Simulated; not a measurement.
# PNH (doublet): PBE, BLYP, r2SCAN, B97M-V, PBE0, B3LYP, wB97M-V, B2PLYP over vertical spin and charge gaps, def2-QZVPP, part 2 of 3

Gaussian basis; def2-QZVPP, all electrons in the functionals, frozen cores in the correlation of double hybrids and RPA. The steps go on from the part before.

### 14 B97M-V, charge 0, doublet

in.yaml

```yaml
crystal:
  periodic: [false, false, false]
  atoms:
    - {symbol: N, position_ang: [0.000000, 0.074165, 1.083782]}
    - {symbol: P, position_ang: [0.000000, -0.076652, -0.463060]}
    - {symbol: H, position_ang: [0.000000, 1.324855, -0.830894]}
basis:
  gaussian: {orbitals: "def2-QZVPP.json"}
magnetization: {spin_polarized: true, initial_magnetization: 1}
hamiltonian: {xc: {name: B97M-V}}
```

The run is started by

```sh
$ dft run in.yaml --threads 1 --pin off --events-out ev --progress --plain --max-ram 2393MiB
```

The program printed (excerpt; [...] marks lines left out):

```text
Functional definition: B97M-V
  name "B97M-V"
  cite "Mardirossian & Head-Gordon, J. Chem. Phys. 142, 074111 (2015) doi:10.1063/1.4907719"
  cite "Becke, J. Chem. Phys. 107, 8554 (1997) doi:10.1063/1.475007"
  cite "Vydrov & Van Voorhis, J. Chem. Phys. 133, 244103 (2010) doi:10.1063/1.3521275"
  # Of w^i u^j: cxij and so on, Table III.
[...]
  gx(w, u) = cx00 + cx01*u + cx02*u^2 + (cx10 + cx11*u)*w
[...]
  gos(w, u) = cos00 + cos01*u + cos03*u^3 + cos10*w + cos32*w^3*u^2
[...]
      + integral(e_c_pw_mod_opposite_spin*gos(b97_w_opposite, b97_u_opposite)) + vv10(b, c)
579 factors; their error is unknown
[...]
mean field -10790.94802694 eV, -396.5600256228 hartree, gradient 2.4e-5 eV, S^2 0.769947; 0 other end points of the search recorded, 0 dependent functions left out
reference -10790.94807328 eV, -396.5600273256 hartree; 12, 11 occupied and 145, 146 virtual orbitals, 579 factors
Total energy: -10790.94807328 eV, -396.5600273256 hartree
```

Wall time 9.5 s (1 thread of Intel Xeon Platinum 8259CL at 2.50GHz, shared host); peak memory 0.29 GiB.

From the report: ⟨S²⟩ of the determinant 0.770 (pure doublet: 0.75).

### 15 B97M-V, charge 0, quartet

Changes to in.yaml since step 14:

```diff
@@ -8,3 +8,3 @@
   gaussian: {orbitals: "def2-QZVPP.json"}
-magnetization: {spin_polarized: true, initial_magnetization: 1}
+magnetization: {spin_polarized: true, initial_magnetization: 3}
 hamiltonian: {xc: {name: B97M-V}}
```

Launched as before.

The program printed (excerpt; [...] marks lines left out):

```text
Functional definition: B97M-V
  name "B97M-V"
  cite "Mardirossian & Head-Gordon, J. Chem. Phys. 142, 074111 (2015) doi:10.1063/1.4907719"
  cite "Becke, J. Chem. Phys. 107, 8554 (1997) doi:10.1063/1.475007"
  cite "Vydrov & Van Voorhis, J. Chem. Phys. 133, 244103 (2010) doi:10.1063/1.3521275"
  # Of w^i u^j: cxij and so on, Table III.
[...]
  gx(w, u) = cx00 + cx01*u + cx02*u^2 + (cx10 + cx11*u)*w
[...]
  gos(w, u) = cos00 + cos01*u + cos03*u^3 + cos10*w + cos32*w^3*u^2
[...]
      + integral(e_c_pw_mod_opposite_spin*gos(b97_w_opposite, b97_u_opposite)) + vv10(b, c)
579 factors; their error is unknown
[...]
mean field -10787.85403862 eV, -396.4463236493 hartree, gradient 9.1e-6 eV, S^2 3.766125; 4 other end points of the search recorded, 0 dependent functions left out
reference -10787.85408703 eV, -396.4463254284 hartree; 13, 10 occupied and 144, 147 virtual orbitals, 579 factors
Total energy: -10787.85408703 eV, -396.4463254284 hartree
```

Wall time 29 s (1 thread of Intel Xeon Platinum 8259CL at 2.50GHz, shared host); peak memory 0.35 GiB.

From the report: ⟨S²⟩ of the determinant 3.766 (pure quartet: 3.75).

From charge 0, doublet: +298.5 kJ/mol.

### 16 B97M-V, charge 1, singlet

Changes to in.yaml since step 15:

```diff
@@ -8,3 +8,4 @@
   gaussian: {orbitals: "def2-QZVPP.json"}
-magnetization: {spin_polarized: true, initial_magnetization: 3}
+total_charge: 1
+magnetization: {spin_polarized: true, initial_magnetization: 0}
 hamiltonian: {xc: {name: B97M-V}}
```

Launched as before.

The program printed (excerpt; [...] marks lines left out):

```text
Functional definition: B97M-V
  name "B97M-V"
  cite "Mardirossian & Head-Gordon, J. Chem. Phys. 142, 074111 (2015) doi:10.1063/1.4907719"
  cite "Becke, J. Chem. Phys. 107, 8554 (1997) doi:10.1063/1.475007"
  cite "Vydrov & Van Voorhis, J. Chem. Phys. 133, 244103 (2010) doi:10.1063/1.3521275"
  # Of w^i u^j: cxij and so on, Table III.
[...]
  gx(w, u) = cx00 + cx01*u + cx02*u^2 + (cx10 + cx11*u)*w
[...]
  gos(w, u) = cos00 + cos01*u + cos03*u^3 + cos10*w + cos32*w^3*u^2
[...]
      + integral(e_c_pw_mod_opposite_spin*gos(b97_w_opposite, b97_u_opposite)) + vv10(b, c)
579 factors; their error is unknown
[...]
mean field -10780.62029333 eV, -396.1804884132 hartree, gradient 3.3e-6 eV, S^2 0.000000; 3 other end points of the search recorded, 0 dependent functions left out
reference -10780.62033879 eV, -396.1804900837 hartree; 11, 11 occupied and 146, 146 virtual orbitals, 579 factors
Total energy: -10780.62033879 eV, -396.1804900837 hartree
```

Run time: 22 s. Hardware: 1 thread of Intel Xeon Platinum 8259CL at 2.50GHz, shared host; peak memory 0.33 GiB.

From the report: ⟨S²⟩ of the determinant 0.000 (pure singlet: 0.00).

From charge 0, doublet: +996.5 kJ/mol.

### 17 B97M-V, charge 1, triplet

Changes to in.yaml since step 16:

```diff
@@ -9,3 +9,3 @@
 total_charge: 1
-magnetization: {spin_polarized: true, initial_magnetization: 0}
+magnetization: {spin_polarized: true, initial_magnetization: 2}
 hamiltonian: {xc: {name: B97M-V}}
```

Same command.

The program printed (excerpt; [...] marks lines left out):

```text
Functional definition: B97M-V
  name "B97M-V"
  cite "Mardirossian & Head-Gordon, J. Chem. Phys. 142, 074111 (2015) doi:10.1063/1.4907719"
  cite "Becke, J. Chem. Phys. 107, 8554 (1997) doi:10.1063/1.475007"
  cite "Vydrov & Van Voorhis, J. Chem. Phys. 133, 244103 (2010) doi:10.1063/1.3521275"
  # Of w^i u^j: cxij and so on, Table III.
[...]
  gx(w, u) = cx00 + cx01*u + cx02*u^2 + (cx10 + cx11*u)*w
[...]
  gos(w, u) = cos00 + cos01*u + cos03*u^3 + cos10*w + cos32*w^3*u^2
[...]
      + integral(e_c_pw_mod_opposite_spin*gos(b97_w_opposite, b97_u_opposite)) + vv10(b, c)
579 factors; their error is unknown
[...]
mean field -10779.49109130 eV, -396.1389910038 hartree, gradient 8.5e-6 eV, S^2 2.052839; 6 other end points of the search recorded, 0 dependent functions left out
reference -10779.49113880 eV, -396.1389927492 hartree; 12, 10 occupied and 145, 147 virtual orbitals, 579 factors
Total energy: -10779.49113880 eV, -396.1389927492 hartree
```

It took 30 s on 1 thread of Intel Xeon Platinum 8259CL at 2.50GHz, shared host; peak memory 0.35 GiB.

From the report: ⟨S²⟩ of the determinant 2.053 (pure triplet: 2.00).

From charge 0, doublet: +1105.4 kJ/mol.

### 18 PBE0, charge 0, doublet

Changes to in.yaml since step 17:

```diff
@@ -8,4 +8,4 @@
   gaussian: {orbitals: "def2-QZVPP.json"}
-total_charge: 1
-magnetization: {spin_polarized: true, initial_magnetization: 2}
-hamiltonian: {xc: {name: B97M-V}}
+magnetization: {spin_polarized: true, initial_magnetization: 1}
+hamiltonian: {xc: {name: PBE0}}
+output: {orbitals: {seedname: orbitals}}
```

Launched as before.

The program printed (excerpt; [...] marks lines left out):

```text
Functional definition: PBE0
  name "PBE0"
  cite "Adamo & Barone, J. Chem. Phys. 110, 6158 (1999) doi:10.1063/1.478522"
  cite "Perdew, Burke & Ernzerhof, Phys. Rev. Lett. 77, 3865 (1996) doi:10.1103/PhysRevLett.77.3865"
  parent pbe
[...]
611 factors; their error is unknown
[...]
mean field -10788.30088160 eV, -396.4627448260 hartree, gradient 3.3e-5 eV, S^2 0.777530; 2 other end points of the search recorded, 0 dependent functions left out
reference -10788.30090541 eV, -396.4627457010 hartree; 12, 11 occupied and 145, 146 virtual orbitals, 611 factors
Total energy: -10788.30090541 eV, -396.4627457010 hartree
```

Run time: 4.5 s. Hardware: 1 thread of Intel Xeon Platinum 8259CL at 2.50GHz, shared host; peak memory 0.25 GiB.

From the report: ⟨S²⟩ of the determinant 0.778 (pure doublet: 0.75).

### 19 PBE0, charge 0, quartet

Changes to in.yaml since step 18:

```diff
@@ -8,3 +8,3 @@
   gaussian: {orbitals: "def2-QZVPP.json"}
-magnetization: {spin_polarized: true, initial_magnetization: 1}
+magnetization: {spin_polarized: true, initial_magnetization: 3}
 hamiltonian: {xc: {name: PBE0}}
```

The command is unchanged.

The program printed (excerpt; [...] marks lines left out):

```text
Functional definition: PBE0
  name "PBE0"
  cite "Adamo & Barone, J. Chem. Phys. 110, 6158 (1999) doi:10.1063/1.478522"
  cite "Perdew, Burke & Ernzerhof, Phys. Rev. Lett. 77, 3865 (1996) doi:10.1103/PhysRevLett.77.3865"
  parent pbe
[...]
611 factors; their error is unknown
[...]
mean field -10785.35791538 eV, -396.3545928119 hartree, gradient 7.9e-6 eV, S^2 3.767612; 2 other end points of the search recorded, 0 dependent functions left out
reference -10785.35794123 eV, -396.3545937621 hartree; 13, 10 occupied and 144, 147 virtual orbitals, 611 factors
Total energy: -10785.35794123 eV, -396.3545937621 hartree
```

Wall time 13 s (1 thread of Intel Xeon Platinum 8259CL at 2.50GHz, shared host); peak memory 0.35 GiB.

From the report: ⟨S²⟩ of the determinant 3.768 (pure quartet: 3.75).

From charge 0, doublet: +284.0 kJ/mol.

### 20 PBE0, charge 1, singlet

Changes to in.yaml since step 19:

```diff
@@ -8,3 +8,4 @@
   gaussian: {orbitals: "def2-QZVPP.json"}
-magnetization: {spin_polarized: true, initial_magnetization: 3}
+total_charge: 1
+magnetization: {spin_polarized: true, initial_magnetization: 0}
 hamiltonian: {xc: {name: PBE0}}
```

Launched as before.

The program printed (excerpt; [...] marks lines left out):

```text
Functional definition: PBE0
  name "PBE0"
  cite "Adamo & Barone, J. Chem. Phys. 110, 6158 (1999) doi:10.1063/1.478522"
  cite "Perdew, Burke & Ernzerhof, Phys. Rev. Lett. 77, 3865 (1996) doi:10.1103/PhysRevLett.77.3865"
  parent pbe
[...]
611 factors; their error is unknown
[...]
mean field -10777.87214473 eV, -396.0794958147 hartree, gradient 1.8e-5 eV, S^2 0.201833; 6 other end points of the search recorded, 0 dependent functions left out
reference -10777.87216830 eV, -396.0794966809 hartree; 11, 11 occupied and 146, 146 virtual orbitals, 611 factors
Total energy: -10777.87216830 eV, -396.0794966809 hartree
```

Run time: 14 s. Hardware: 1 thread of Intel Xeon Platinum 8259CL at 2.50GHz, shared host; peak memory 0.34 GiB.

From the report: ⟨S²⟩ of the determinant 0.202 (pure singlet: 0.00).

From charge 0, doublet: +1006.2 kJ/mol.

### 21 PBE0, charge 1, triplet

Changes to in.yaml since step 20:

```diff
@@ -9,3 +9,3 @@
 total_charge: 1
-magnetization: {spin_polarized: true, initial_magnetization: 0}
+magnetization: {spin_polarized: true, initial_magnetization: 2}
 hamiltonian: {xc: {name: PBE0}}
```

The command is unchanged.

The program printed (excerpt; [...] marks lines left out):

```text
Functional definition: PBE0
  name "PBE0"
  cite "Adamo & Barone, J. Chem. Phys. 110, 6158 (1999) doi:10.1063/1.478522"
  cite "Perdew, Burke & Ernzerhof, Phys. Rev. Lett. 77, 3865 (1996) doi:10.1103/PhysRevLett.77.3865"
  parent pbe
[...]
611 factors; their error is unknown
[...]
mean field -10776.90636354 eV, -396.0440040106 hartree, gradient 4.5e-6 eV, S^2 2.057949; 3 other end points of the search recorded, 0 dependent functions left out
reference -10776.90638800 eV, -396.0440049096 hartree; 12, 10 occupied and 145, 147 virtual orbitals, 611 factors
Total energy: -10776.90638800 eV, -396.0440049096 hartree
```

It took 9 s on 1 thread of Intel Xeon Platinum 8259CL at 2.50GHz, shared host; peak memory 0.33 GiB.

From the report: ⟨S²⟩ of the determinant 2.058 (pure triplet: 2.00).

From charge 0, doublet: +1099.4 kJ/mol.

### 22 B3LYP, charge 0, doublet

in.yaml

```yaml
crystal:
  periodic: [false, false, false]
  atoms:
    - {symbol: N, position_ang: [0.000000, 0.074165, 1.083782]}
    - {symbol: P, position_ang: [0.000000, -0.076652, -0.463060]}
    - {symbol: H, position_ang: [0.000000, 1.324855, -0.830894]}
basis:
  gaussian: {orbitals: "def2-QZVPP.json"}
magnetization: {spin_polarized: true, initial_magnetization: 1}
hamiltonian: {xc: {name: B3LYP}}
```

The command is unchanged.

The program printed (excerpt; [...] marks lines left out):

```text
Functional definition: B3LYP
  name "B3LYP"
  cite "Stephens, Devlin, Chabalowski & Frisch, J. Phys. Chem. 98, 11623 (1994) doi:10.1021/j100096a001"
  cite "Becke, Phys. Rev. A 38, 3098 (1988) doi:10.1103/PhysRevA.38.3098"
  cite "Lee, Yang & Parr, Phys. Rev. B 37, 785 (1988) doi:10.1103/PhysRevB.37.785"
  cite "Vosko, Wilk & Nusair, Can. J. Phys. 58, 1200 (1980) doi:10.1139/p80-159"
[...]
604 factors; their error is unknown
[...]
mean field -10794.27414858 eV, -396.6822583385 hartree, gradient 8.4e-5 eV, S^2 0.769070; 0 other end points of the search recorded, 0 dependent functions left out
reference -10794.27433856 eV, -396.6822653202 hartree; 12, 11 occupied and 145, 146 virtual orbitals, 604 factors
Total energy: -10794.27433856 eV, -396.6822653202 hartree
```

Wall time 3.8 s (1 thread of Intel Xeon Platinum 8259CL at 2.50GHz, shared host); peak memory 0.25 GiB.

From the report: ⟨S²⟩ of the determinant 0.769 (pure doublet: 0.75).

### 23 B3LYP, charge 0, quartet

Changes to in.yaml since step 22:

```diff
@@ -8,3 +8,3 @@
   gaussian: {orbitals: "def2-QZVPP.json"}
-magnetization: {spin_polarized: true, initial_magnetization: 1}
+magnetization: {spin_polarized: true, initial_magnetization: 3}
 hamiltonian: {xc: {name: B3LYP}}
```

The command is unchanged.

The program printed (excerpt; [...] marks lines left out):

```text
Functional definition: B3LYP
  name "B3LYP"
  cite "Stephens, Devlin, Chabalowski & Frisch, J. Phys. Chem. 98, 11623 (1994) doi:10.1021/j100096a001"
  cite "Becke, Phys. Rev. A 38, 3098 (1988) doi:10.1103/PhysRevA.38.3098"
  cite "Lee, Yang & Parr, Phys. Rev. B 37, 785 (1988) doi:10.1103/PhysRevB.37.785"
  cite "Vosko, Wilk & Nusair, Can. J. Phys. 58, 1200 (1980) doi:10.1139/p80-159"
[...]
604 factors; their error is unknown
[...]
mean field -10791.16337606 eV, -396.5679395571 hartree, gradient 4.0e-6 eV, S^2 3.764337; 2 other end points of the search recorded, 0 dependent functions left out
reference -10791.16357410 eV, -396.5679468347 hartree; 13, 10 occupied and 144, 147 virtual orbitals, 604 factors
Total energy: -10791.16357410 eV, -396.5679468347 hartree
```

Wall time 14 s (1 thread of Intel Xeon Platinum 8259CL at 2.50GHz, shared host); peak memory 0.34 GiB.

From the report: ⟨S²⟩ of the determinant 3.764 (pure quartet: 3.75).

From charge 0, doublet: +300.1 kJ/mol.

### 24 B3LYP, charge 1, singlet

Changes to in.yaml since step 23:

```diff
@@ -8,3 +8,4 @@
   gaussian: {orbitals: "def2-QZVPP.json"}
-magnetization: {spin_polarized: true, initial_magnetization: 3}
+total_charge: 1
+magnetization: {spin_polarized: true, initial_magnetization: 0}
 hamiltonian: {xc: {name: B3LYP}}
```

The command is unchanged.

The program printed (excerpt; [...] marks lines left out):

```text
Functional definition: B3LYP
  name "B3LYP"
  cite "Stephens, Devlin, Chabalowski & Frisch, J. Phys. Chem. 98, 11623 (1994) doi:10.1021/j100096a001"
  cite "Becke, Phys. Rev. A 38, 3098 (1988) doi:10.1103/PhysRevA.38.3098"
  cite "Lee, Yang & Parr, Phys. Rev. B 37, 785 (1988) doi:10.1103/PhysRevB.37.785"
  cite "Vosko, Wilk & Nusair, Can. J. Phys. 58, 1200 (1980) doi:10.1139/p80-159"
[...]
604 factors; their error is unknown
[...]
mean field -10783.87319667 eV, -396.3000304057 hartree, gradient 7.0e-6 eV, S^2 0.043166; 6 other end points of the search recorded, 0 dependent functions left out
reference -10783.87337972 eV, -396.3000371329 hartree; 11, 11 occupied and 146, 146 virtual orbitals, 604 factors
Total energy: -10783.87337972 eV, -396.3000371329 hartree
```

It took 17 s on 1 thread of Intel Xeon Platinum 8259CL at 2.50GHz, shared host; peak memory 0.35 GiB.

From the report: ⟨S²⟩ of the determinant 0.043 (pure singlet: 0.00).

From charge 0, doublet: +1003.5 kJ/mol.

(Part 2 of 3 ends here.)
